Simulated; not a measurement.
# AlN, first-principles data

AlN:
```yaml
crystal:
  lattice:
    - [0.00000, 2.18475, 2.18475]
    - [2.18475, 0.00000, 2.18475]
    - [2.18475, 2.18475, 0.00000]
  atoms:
    - { symbol: Al, position: [0.00000, 0.00000, 0.00000] }
    - { symbol: N, position: [0.25000, 0.25000, 0.25000] }
```

Space group F-43m (No. 216), zinc blende; conventional cell a = 4.3695 Å, b = 4.3695 Å, c = 4.3695 Å, α = 90.00°, β = 90.00°, γ = 90.00°.

Method: r²SCAN in a plane-wave PAW code. Structure relaxed to zero pressure with the same functional. Other levels are named where they apply.

### Cell and energy

- Volume per atom: 10.43 Å³
- Density: 3.26 g/cm³
- Formation energy from the elements (no fitted shifts): -1.60 eV/atom

### Electronic structure

* **Band gap**: 3.93 eV (indirect)
* **Valence-band maximum**: at Γ
* **Conduction-band minimum**: at X (3 equivalent valleys)
* **Smallest direct gap on the standard path**: 4.84 eV
* **Electron effective mass**: 0.33, 0.33, 0.51 mₑ (principal values)
* **Hole effective mass, band 1 of 3 at the edge**: 1.4 along [100], 4.3 along [111] (mₑ)
* **Hole effective mass, band 2 of 3 at the edge**: 1.4 along [100], 1.4 along [110], 4.3 along [111] (mₑ)
* **Hole effective mass, band 3 of 3 at the edge**: 0.33 along [100], 0.27 along [110], 0.25 along [111] (mₑ)
* **HSE06 gap on the r²SCAN cell**: 4.55 eV

### Mechanics

- Bulk modulus (Birch–Murnaghan fit) = 210 GPa
- Pressure derivative B′ = 3.8
- Elastic constants (relaxed ions, GPa) = C11 = 308, C12 = 162, C44 = 197
- Mechanical stability = stable (all eigenvalues of C positive)
- Hill bulk and shear moduli = 210 and 132 GPa
- Young's modulus = 328 GPa
- Poisson's ratio = 0.24
- Debye temperature from the elastic constants = 962 K
- Piezoelectric stress constants (proper, relaxed ions, C/m²) = e14 = e25 = e36 = 0.51

### Dielectric response

Electronic dielectric constant ε∞ (DFPT): 4.26
Static dielectric constant ε0 (ions relaxed, cell fixed): 8.02
Born charges (a third of the trace): Al +2.54, N -2.54 e
Largest static χ(2) component: 0.61 pm/V

### Phonons

- Highest zone-centre frequency (without LO–TO term): 664 cm^-1
- Zone-centre stability: no imaginary mode at Γ
- Dynamical stability on the path: stable (no imaginary branch)
- Zero-point energy: 99.0 meV/atom
- Vibrational entropy at 300 K: 9.9 J/(K·mol of atoms)

### Charges

Bader charges: Al +2.48, N -2.48 e

Measured values beside these (the calculation is for a static lattice, so differences also hold thermal and zero-point effects unless the basis says static lattice):

```tsv
quantity	measured	r²SCAN	basis and source
gap (eV)	5.34	3.93; HSE06 4.55	temperature not stated; as given in Daiki Deguchi, Kazunori Sato, Hiori Kino et al., Japanese Journal of Applied Physics (2016), arXiv:1512.06930
```

The r²SCAN relaxation kept the symmetry of its start. Signs of piezoelectric constants follow the polarity of the cell as given. The references are the lowest solids computed at this level, not always the standard phases (solids in place of the gases).

Potentials: the earlier of the program's two PAW sets. The files were generated under PBE; for other functionals the program regenerates the frozen cores, and for LDA and PBEsol the local potential too.
